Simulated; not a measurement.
**C4H5N: single points with varied inputs**

How do the results and run time of C4H5N respond when the settings are drawn wide?

Program: an electronic-structure code, Gaussian basis. Level of theory: the settings change from run to run. These are calculated values, not measurements.

## (1) The geometry

The structure was relaxed beforehand with PBE0-D4 in a triple-zeta def2 set.

10 atoms, charge 0, spin multiplicity 1.

Atoms are counted from 1 here; the program's logs count them from 0.

Bond lengths: N1–C2 1.151 Å, C2–C3 1.431 Å, C3–C4 1.509 Å, C3–C5 1.509 Å, C3–H6 1.083 Å, C4–C5 1.487 Å, C4–H7 1.082 Å, C4–H8 1.082 Å, C5–H9 1.082 Å, C5–H10 1.082 Å. Angles: N1–C2–C3 179.5°, C2–C3–C4 119.0°, C2–C3–C5 119.0°, C2–C3–H6 114.1°, C4–C3–C5 59.1°, C4–C3–H6 117.4°, C5–C3–H6 117.4°, C3–C4–C5 60.5°, C3–C4–H7 116.5°, C3–C4–H8 116.9°, C5–C4–H7 118.8°, C5–C4–H8 118.1°, H7–C4–H8 115.1°, C3–C5–C4 60.5°, C3–C5–H9 116.9°, C3–C5–H10 116.5°, C4–C5–H9 118.1°, C4–C5–H10 118.8° and more.

## (2) CCSD/def2-mTZVP

Set apart from the defaults: 2 DIIS vectors.

The input, in.yaml:

```yaml
crystal:
  periodic: [false, false, false]
  atoms:
    - {symbol: N, position_ang: [-0.826282, -1.595389, 2.142445]}
    - {symbol: C, position_ang: [-0.237982, -1.023168, 1.335331]}
    - {symbol: C, position_ang: [0.483005, -0.307599, 0.327775]}
    - {symbol: C, position_ang: [-0.146205, -0.124004, -1.030957]}
    - {symbol: C, position_ang: [-0.024313, 1.042018, -0.115991]}
    - {symbol: H, position_ang: [1.556234, -0.449533, 0.365776]}
    - {symbol: H, position_ang: [0.518140, -0.189120, -1.882530]}
    - {symbol: H, position_ang: [-1.126756, -0.556281, -1.178809]}
    - {symbol: H, position_ang: [-0.921207, 1.409928, 0.364031]}
    - {symbol: H, position_ang: [0.725367, 1.793147, -0.327081]}
basis:
  gaussian: {orbitals: def2-mTZVP}
hamiltonian: {xc: {name: HF}}
correlation: {method: ccsd, diis_vectors: 2}
```

Started as:

```bash
$ dft run in.yaml --threads 4 --pin off --events-out ev --progress --plain --max-ram 10444MiB
```

The log of the run:

```text
Functional definition: HF
  name "HF"
  cite "Fock, Z. Phys. 61, 126 (1930) doi:10.1007/BF01340294"
  parent pbe
  exchange = exact_x
  correlation = 0
1037 factors; integrals over basis functions are off by at most 1.0e-3 eV
mean field evaluation 1: about -5679.4551 eV, gradient 3.7e1 eV
mean field evaluation 2: about -5679.4623 eV, gradient 3.7e1 eV
mean field evaluation 4: about -5682.9491 eV, gradient 6.2e0 eV
mean field evaluation 8: about -5683.0565 eV, gradient 3.4e-1 eV
mean field evaluation 16: about -5682.9434 eV, gradient 6.2e0 eV
mean field -5683.05708572 eV, -208.8484957858 hartree, gradient 2.3e-6 eV, S^2 0.000000; 0 other end points of the search recorded, 0 dependent functions left out
5 core orbitals not correlated: weight in the atoms' cores, before any rotation towards them, 1.000 or more for the frozen orbitals, at most 0.000 for the correlated occupied ones
reference -5683.05708572 eV, -208.8484957858 hartree; 13, 13 occupied and 92, 92 virtual orbitals, 1037 factors
second order -18.88857209 eV of doubles, -0.00000000 eV of singles
cycle   1  -18.91258555 eV  change   -2.4e-2 eV  update   1.1e-1
cycle   2  -19.52591972 eV  change   -6.1e-1 eV  update   3.3e-2
cycle   3  -19.65702987 eV  change   -1.3e-1 eV  update   1.5e-2
cycle   4  -19.66123677 eV  change   -4.2e-3 eV  update   4.0e-3
cycle   5  -19.66780798 eV  change   -6.6e-3 eV  update   1.6e-3
cycle   6  -19.66507982 eV  change    2.7e-3 eV  update   5.7e-4
cycle   7  -19.66479356 eV  change    2.9e-4 eV  update   1.9e-4
cycle   8  -19.66429146 eV  change    5.0e-4 eV  update   7.5e-5
cycle   9  -19.66419592 eV  change    9.6e-5 eV  update   3.4e-5
cycle  10  -19.66413977 eV  change    5.6e-5 eV  update   1.6e-5
cycle  11  -19.66411787 eV  change    2.2e-5 eV  update   7.8e-6
Total energy: -5702.72120359 eV, -209.5711387885 hartree
```

It took 2.5 s on 4 threads of Arm Neoverse V2, shared host; peak memory 0.51 GiB.

T1 0.012.

## (3) CAM-B3LYP/def2-SVP

This run has D3(BJ) with three-body dispersion.

in.yaml, as its differences from that of step 2:

```diff
@@ -14,4 +14,4 @@
 basis:
-  gaussian: {orbitals: def2-mTZVP}
-hamiltonian: {xc: {name: HF}}
-correlation: {method: ccsd, diis_vectors: 2}
+  gaussian: {orbitals: def2-SVP}
+hamiltonian: {xc: {name: CAM-B3LYP}, dispersion: d3bjatm}
+output: {forces: true}
```

Same command.

The log of the run, cut to the lines that bear on the results:

```text
Functional definition: CAM-B3LYP
  name "CAM-B3LYP"
  cite "Yanai, Tew & Handy, Chem. Phys. Lett. 393, 51 (2004) doi:10.1016/j.cplett.2004.06.011"
  cite "Iikura, Tsuneda, Yanai & Hirao, J. Chem. Phys. 115, 3540 (2001) doi:10.1063/1.1383587"
  cite "Becke, Phys. Rev. A 38, 3098 (1988) doi:10.1103/PhysRevA.38.3098"
  cite "Lee, Yang & Parr, Phys. Rev. B 37, 785 (1988) doi:10.1103/PhysRevB.37.785"
  cite "Vosko, Wilk & Nusair, Can. J. Phys. 58, 1200 (1980) doi:10.1139/p80-159"
[...]
  # Exact exchange under (alpha + beta erf(omega r))/r, Becke's under what is left of 1/r.
[...]
981 factors; integrals over basis functions are off by at most 1.4e-3 eV
250 factors; integrals over basis functions are off by at most 7.1e-6 eV
[...]
mean field -5710.68030334 eV, -209.8636303095 hartree, gradient 3.9e-5 eV, S^2 0.000000; 0 other end points of the search recorded, 0 dependent functions left out
[...]
Atom 0 at    -0.826282    -1.595389     2.142445 Å, force    -0.195056    -0.183919     0.260405 eV/Å
Atom 1 at    -0.237982    -1.023168     1.335331 Å, force    -0.002054    -0.078040     0.100298 eV/Å
Atom 2 at     0.483005    -0.307599     0.327775 Å, force    -0.104722     0.177495    -0.212565 eV/Å
Atom 3 at    -0.146205    -0.124004    -1.030957 Å, force     0.083451     0.086028     0.167241 eV/Å
Atom 4 at    -0.024313     1.042018    -0.115991 Å, force     0.053826    -0.192181    -0.050303 eV/Å
Atom 5 at     1.556234    -0.449533     0.365776 Å, force     0.350447    -0.050680     0.017621 eV/Å
Atom 6 at     0.518140    -0.189120    -1.882530 Å, force     0.196601    -0.023397    -0.290995 eV/Å
Atom 7 at    -1.126756    -0.556281    -1.178809 Å, force    -0.319695    -0.144751    -0.077066 eV/Å
Atom 8 at    -0.921207     1.409928     0.364031 Å, force    -0.289192     0.148724     0.153107 eV/Å
Atom 9 at     0.725367     1.793147    -0.327081 Å, force     0.226393     0.260721    -0.067743 eV/Å
Dipole moment:     0.347086     0.453525    -0.623953 e Å
```

It took 0.95 s on 4 threads of Arm Neoverse V2, shared host.

Largest force 0.374 eV/Å, dipole 4.06 D.

## (4) B97/cc-pVDZ

Set apart from the defaults: finite nuclei.

in.yaml, as its differences from that of step 3:

```diff
@@ -14,4 +14,4 @@
 basis:
-  gaussian: {orbitals: def2-SVP}
-hamiltonian: {xc: {name: CAM-B3LYP}, dispersion: d3bjatm}
+  gaussian: {orbitals: cc-pVDZ, nuclear_model: gaussian}
+hamiltonian: {xc: {name: B97}}
 output: {forces: true}
```

The command is unchanged.

The log of the run, cut to the lines that bear on the results:

```text
Functional definition: B97
  name "B97"
  cite "Becke, J. Chem. Phys. 107, 8554 (1997) doi:10.1063/1.475007"
[...]
      + integral(e_c_pw_opposite_spin*poly(b97_u_opposite, cos0, cos1, cos2))
880 factors; integrals over basis functions are off by at most 9.0e-4 eV
[...]
mean field -5716.45406285 eV, -210.0758120579 hartree, gradient 5.8e-5 eV, S^2 0.000000; 0 other end points of the search recorded, 0 dependent functions left out
[...]
reference -5716.45408094 eV, -210.0758127229 hartree; 18, 18 occupied and 77, 77 virtual orbitals, 880 factors
Total energy: -5716.45408094 eV, -210.0758127229 hartree
Atom 0 at    -0.826282    -1.595389     2.142445 Å, force    -0.966052    -0.939036     1.324777 eV/Å
Atom 1 at    -0.237982    -1.023168     1.335331 Å, force     0.701089     0.610199    -0.869844 eV/Å
Atom 2 at     0.483005    -0.307599     0.327775 Å, force     0.288125    -0.224123     0.246953 eV/Å
Atom 3 at    -0.146205    -0.124004    -1.030957 Å, force    -0.148213    -0.163973    -0.476154 eV/Å
Atom 4 at    -0.024313     1.042018    -0.115991 Å, force    -0.077680     0.515694     0.057948 eV/Å
Atom 5 at     1.556234    -0.449533     0.365776 Å, force     0.388155    -0.057985     0.021922 eV/Å
Atom 6 at     0.518140    -0.189120    -1.882530 Å, force     0.233067    -0.030239    -0.325073 eV/Å
Atom 7 at    -1.126756    -0.556281    -1.178809 Å, force    -0.359365    -0.161872    -0.080277 eV/Å
Atom 8 at    -0.921207     1.409928     0.364031 Å, force    -0.325808     0.160856     0.172848 eV/Å
Atom 9 at     0.725367     1.793147    -0.327081 Å, force     0.266682     0.290480    -0.073099 eV/Å
Dipole moment:     0.345076     0.453829    -0.624075 e Å
```

Run time: 1.9 s. Hardware: 4 threads of Arm Neoverse V2, shared host.

Largest force 1.889 eV/Å, dipole 4.06 D.

## (5) LC-wPBE/def2-TZVP

Options: charge +1, multiplicity 2, high accuracy, the search for lower states set to light.

in.yaml, as its differences from that of step 4:

```diff
@@ -14,4 +14,8 @@
 basis:
-  gaussian: {orbitals: cc-pVDZ, nuclear_model: gaussian}
-hamiltonian: {xc: {name: B97}}
+  gaussian: {orbitals: def2-TZVP}
+total_charge: 1
+magnetization: {spin_polarized: true, initial_magnetization: 1}
+hamiltonian: {xc: {name: LC-wPBE}}
+accuracy: high
+scf: {lower_state_search: light}
 output: {forces: true}
```

Same command.

The log of the run, cut to the lines that bear on the results:

```text
Functional definition: LC-wPBE
  name "LC-wPBE"
  cite "Vydrov & Scuseria, J. Chem. Phys. 125, 234109 (2006) doi:10.1063/1.2409292"
  cite "Heyd & Scuseria, J. Chem. Phys. 120, 7274 (2004) doi:10.1063/1.1668634"
  cite "Ernzerhof & Perdew, J. Chem. Phys. 109, 3313 (1998) doi:10.1063/1.476928"
  cite "Perdew, Burke & Ernzerhof, Phys. Rev. Lett. 77, 3865 (1996) doi:10.1103/PhysRevLett.77.3865"
  parent pbe
[...]
3303 factors; integrals over basis functions are off by at most 6.6e-9 eV
624 factors; integrals over basis functions are off by at most 2.2e-9 eV
[...]
mean field -5705.25471239 eV, -209.6642435200 hartree, gradient 8.9e-8 eV, S^2 0.780252; 2 other end points of the search recorded, 0 dependent functions left out
[...]
reference -5705.25471239 eV, -209.6642435200 hartree; 18, 17 occupied and 167, 168 virtual orbitals, 3303 factors
Total energy: -5705.25471239 eV, -209.6642435200 hartree
Atom 0 at    -0.826282    -1.595389     2.142445 Å, force    -1.200821    -1.152792     1.628224 eV/Å
Atom 1 at    -0.237982    -1.023168     1.335331 Å, force     2.197941     2.206242    -3.102937 eV/Å
Atom 2 at     0.483005    -0.307599     0.327775 Å, force     1.086127    -3.052271     3.746147 eV/Å
Atom 3 at    -0.146205    -0.124004    -1.030957 Å, force    -1.430883     2.631247    -0.814566 eV/Å
Atom 4 at    -0.024313     1.042018    -0.115991 Å, force    -1.666834     0.364412    -2.591441 eV/Å
Atom 5 at     1.556234    -0.449533     0.365776 Å, force     0.092222    -0.090111     0.102398 eV/Å
Atom 6 at     0.518140    -0.189120    -1.882530 Å, force     0.492375    -0.273581     0.252360 eV/Å
Atom 7 at    -1.126756    -0.556281    -1.178809 Å, force    -0.030711    -0.175877     0.266688 eV/Å
Atom 8 at    -0.921207     1.409928     0.364031 Å, force    -0.034831    -0.213156     0.237642 eV/Å
Atom 9 at     0.725367     1.793147    -0.327081 Å, force     0.495414    -0.244111     0.275486 eV/Å
Dipole moment:     0.334048     0.391001    -0.542606 e Å
```

Run time: 15 s. Hardware: 4 threads of Arm Neoverse V2, shared host; peak memory 1.1 GiB.

Largest force 4.953 eV/Å, ⟨S²⟩ 0.780.

## (6) revPBE0/def2-TZVPD

This run has the search for lower states set to off.

in.yaml, as its differences from that of step 5:

```diff
@@ -14,8 +14,4 @@
 basis:
-  gaussian: {orbitals: def2-TZVP}
-total_charge: 1
-magnetization: {spin_polarized: true, initial_magnetization: 1}
-hamiltonian: {xc: {name: LC-wPBE}}
-accuracy: high
-scf: {lower_state_search: light}
-output: {forces: true}
+  gaussian: {orbitals: def2-TZVPD}
+hamiltonian: {xc: {name: revPBE0}}
+scf: {lower_state_search: off}
```

The command is unchanged.

The log of the run, cut to the lines that bear on the results:

```text
Functional definition: revPBE0
  name "revPBE0"
  cite "Zhang & Yang, Phys. Rev. Lett. 80, 890 (1998) doi:10.1103/PhysRevLett.80.890"
  cite "Adamo & Barone, J. Chem. Phys. 110, 6158 (1999) doi:10.1063/1.478522"
  cite "Perdew, Burke & Ernzerhof, Phys. Rev. Lett. 77, 3865 (1996) doi:10.1103/PhysRevLett.77.3865"
[...]
1130 factors; their error is unknown
[...]
mean field -5717.78038350 eV, -210.1245534427 hartree, gradient 1.8e-6 eV, S^2 0.000000; 0 other end points of the search recorded, 0 dependent functions left out
reference -5717.78042681 eV, -210.1245550345 hartree; 18, 18 occupied and 212, 212 virtual orbitals, 1130 factors
Total energy: -5717.78042681 eV, -210.1245550345 hartree
Checks for a lower state left out: stability, starts, cluster_reference, orbital_swaps, neighbouring_geometries, increment
```

Run time: 1.1 s. Hardware: 4 threads of Arm Neoverse V2, shared host; peak memory 0.37 GiB.

(Continued in part 2 of 2.)
